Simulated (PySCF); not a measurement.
# HBS (hydrogen boron sulfide) at r2SCAN/def2-TZVPPD

What is the energy change on altering one bond length of HBS (hydrogen boron sulfide) at r2SCAN/def2-TZVPPD? The job is set up through a Python script.

The calculation is run with PySCF 2.14.0.

1 further run of the same task is left out (set aside as unsound or not needed).

**The experiment to reproduce.**

From NIST CCCBDB, for the gas: dipole moment 1.3 D.

How close the calculation comes is told below.

### 1 The molecule

The species is HBS (3 atoms), meant as a singlet with charge 0. SMILES: `B=S`. The coordinates come from a PBE0-D4/def2-TZVP relaxation.

Bond lengths: B1–S2 1.598 Å, B1–H3 1.175 Å. Angles: S2–B1–H3 180.0°.

### 2 The energy at r2SCAN/def2-TZVPPD

calc.py

```python
from pyscf import gto, dft

system = gto.M(
    atom='''
B     -0.073057    -0.027514     0.254641
S      0.754322     0.278999    -2.632937
H     -0.681265    -0.251485     2.378277
''',
    spin=0,
    basis='def2-tzvppd',
    verbose=3,
    unit='bohr',
    max_memory=1860,
    charge=0,
)

ks = dft.RKS(system)
ks.xc = 'r2scan'
ks.conv_tol = 1e-10
ks.grids.level = 5
ks.kernel()
if not ks.converged:
    ks = ks.newton().run(ks.mo_coeff, ks.mo_occ)

e_tot = ks.e_tot
print(f'total energy: {e_tot:.8f} hartree')
```

Run with:

```bash
$ OMP_NUM_THREADS=1 python calc.py
```

Output:

```text
converged SCF energy = -423.624205082272
total energy: -423.62420508 hartree
```

Wall time 11 s (1 thread of Intel Xeon Platinum 8488C (Sapphire Rapids), shared host); peak memory 0.56 GiB.

### 3 The distorted shape

input.xyz

```xyz
3

B      0.009618     0.003218    -0.033820
S      0.447448     0.165418    -1.561860
H     -0.360510    -0.133080     1.258530
```

calc.py

```python
from pyscf import gto, dft

mol = gto.M(
    atom='input.xyz',
    max_memory=1860,
    basis='def2-tzvppd',
    verbose=4,
)

mf = dft.RKS(mol, xc='r2scan')
mf.grids.level = 5
mf.conv_tol = 1e-10
mf.kernel()
if not mf.converged:
    mf = mf.newton().run(mf.mo_coeff, mf.mo_occ)

energy = mf.e_tot
print(f'total energy: {energy:.8f} hartree')
```

Run with:

```bash
$ OMP_NUM_THREADS=1 python calc.py
```

Output:

```text
PySCF version 2.14.0

[INPUT] num. atoms = 3
[INPUT] num. electrons = 22
[INPUT] charge = 0
[INPUT] spin (= nelec alpha-beta = 2S) = 0
[INPUT] symmetry False subgroup None
[INPUT] Mole.unit = angstrom
[INPUT] Symbol           X                Y                Z      unit          X                Y                Z       unit  Magmom
[INPUT]  1 B      0.009618000000   0.003218000000  -0.033820000000 AA    0.018175385866   0.006081138669  -0.063910537533 Bohr   0.0
[INPUT]  2 S      0.447448000000   0.165418000000  -1.561860000000 AA    0.845554174984   0.312594716073  -2.951487644913 Bohr   0.0
[INPUT]  3 H     -0.360510000000  -0.133080000000   1.258530000000 AA   -0.681265165167  -0.251484752657   2.378277019549 Bohr   0.0

nuclear repulsion = 31.3248548249189
number of shells = 37
number of NR pGTOs = 143
number of NR cGTOs = 105
basis = def2-tzvppd
ecp = {}

******** <class 'pyscf.dft.rks.RKS'> ********
method = RKS
initial guess = minao
damping factor = 0
level_shift factor = 0
DIIS = <class 'pyscf.scf.diis.CDIIS'>
diis_start_cycle = 1
diis_space = 8
diis_damp = 0
SCF conv_tol = 1e-10
SCF conv_tol_grad = None
SCF max_cycles = 50
direct_scf = True
direct_scf_tol = 1e-13
XC library pyscf.dft.libxc version 7.0.0
    S. Lehtola, C. Steigemann, M. J.T. Oliveira, and M. A.L. Marques.,  SoftwareX 7, 1–5 (2018)
XC functionals = r2scan
    J. W. Furness, A. D. Kaplan, J. Ning, J. P. Perdew, and J. Sun.,  J. Phys. Chem. Lett. 11, 8208-8215 (2020)
    J. W. Furness, A. D. Kaplan, J. Ning, J. P. Perdew, and J. Sun.,  J. Phys. Chem. Lett. 11, 9248-9248 (2020)
    J. W. Furness, A. D. Kaplan, J. Ning, J. P. Perdew, and J. Sun.,  J. Phys. Chem. Lett. 11, 8208-8215 (2020)
    J. W. Furness, A. D. Kaplan, J. Ning, J. P. Perdew, and J. Sun.,  J. Phys. Chem. Lett. 11, 9248-9248 (2020)
radial grids:
    Treutler-Ahlrichs [JCP 102, 346 (1995); DOI:10.1063/1.469408] (M4) radial grids

becke partition: Becke, JCP 88, 2547 (1988); DOI:10.1063/1.454033
pruning grids: <function nwchem_prune>
grids dens level: 5
symmetrized grids: False
atomic radii adjust function: <function treutler_atomic_radii_adjust>
small_rho_cutoff = 0
Set gradient conv threshold to 1e-05
Initial guess from minao.
tot grids = 109752
init E= -423.647322796772
  HOMO = -0.333794977011271  LUMO = -0.0977680586878625  gap/eV = 6.42262
cycle= 1 E= -423.594399502372  delta_E= 0.0529  |g|= 0.248  |ddm|= 1.42
  HOMO = -0.236721599627879  LUMO = -0.0499642695509767  gap/eV = 5.08193
cycle= 2 E= -423.577852823106  delta_E= 0.0165  |g|= 0.333  |ddm|= 0.562
  HOMO = -0.281141944074722  LUMO = -0.062661713607643  gap/eV = 5.94515
cycle= 3 E= -423.604214738018  delta_E= -0.0264  |g|= 0.16  |ddm|= 0.368
  HOMO = -0.283179670766365  LUMO = -0.0708198559469114  gap/eV = 5.77860
cycle= 4 E= -423.612148885435  delta_E= -0.00793  |g|= 0.0291  |ddm|= 0.127
  HOMO = -0.282858212584788  LUMO = -0.0695886817675112  gap/eV = 5.80336
cycle= 5 E= -423.612429994892  delta_E= -0.000281  |g|= 0.00246  |ddm|= 0.0218
  HOMO = -0.283267709535239  LUMO = -0.0699515225555616  gap/eV = 5.80463
cycle= 6 E= -423.612431871346  delta_E= -1.88e-06  |g|= 0.000471  |ddm|= 0.00433
  HOMO = -0.283194336100333  LUMO = -0.0698723547350082  gap/eV = 5.80479
cycle= 7 E= -423.612431946115  delta_E= -7.48e-08  |g|= 4.77e-05  |ddm|= 0.000765
  HOMO = -0.283207766189142  LUMO = -0.0698817978109475  gap/eV = 5.80490
cycle= 8 E= -423.612431946914  delta_E= -8e-10  |g|= 4.46e-06  |ddm|= 8.66e-05
  HOMO = -0.283207159496371  LUMO = -0.0698811718056676  gap/eV = 5.80490
cycle= 9 E= -423.612431946919  delta_E= -4.66e-12  |g|= 1.19e-06  |ddm|= 1.33e-05
  HOMO = -0.283207054054443  LUMO = -0.0698813144054774  gap/eV = 5.80489
Extra cycle  E= -423.612431946916  delta_E= 3.18e-12  |g|= 3.24e-06  |ddm|= 4.23e-06
converged SCF energy = -423.612431946916
total energy: -423.61243195 hartree
```

Run time: 11 s. Hardware: 1 thread of Intel Xeon Platinum 8488C (Sapphire Rapids), shared host; peak memory 0.55 GiB.

### 4 Outcome

Level: r2SCAN/def2-TZVPPD.

```
                                                         quantity          value
                                        first shape: total energy  -423.62421 Eh
                                       first shape: dipole moment         1.38 D
                                         first shape: HOMO energy       -7.66 eV
                                         first shape: LUMO energy       -1.88 eV
                                       first shape: HOMO–LUMO gap        5.78 eV
                                    distorted shape: total energy  -423.61243 Eh
                                   distorted shape: dipole moment         1.30 D
                                     distorted shape: HOMO energy       -7.71 eV
                                     distorted shape: LUMO energy       -1.90 eV
                                   distorted shape: HOMO–LUMO gap        5.80 eV
energy change with the B1–H3 bond stretched from 1.175 to 1.351 Å       0.320 eV
```

With the B1–H3 bond stretched from 1.175 to 1.351 Å the energy rises by 0.32 eV (30.9 kJ/mol). The first shape isn't relaxed at this level, so the change isn't measured from a minimum. Mulliken charges (first shape) run from -0.29 on S2 to +0.18 on B1; in a basis this large or diffuse they mean little. The measured dipole moment is 1.30 D (NIST CCCBDB); the computed value is 0.08 D (6 %) too high. Mulliken charges (distorted shape) run from -0.30 on S2 to +0.26 on B1; in a basis this large or diffuse they mean little.
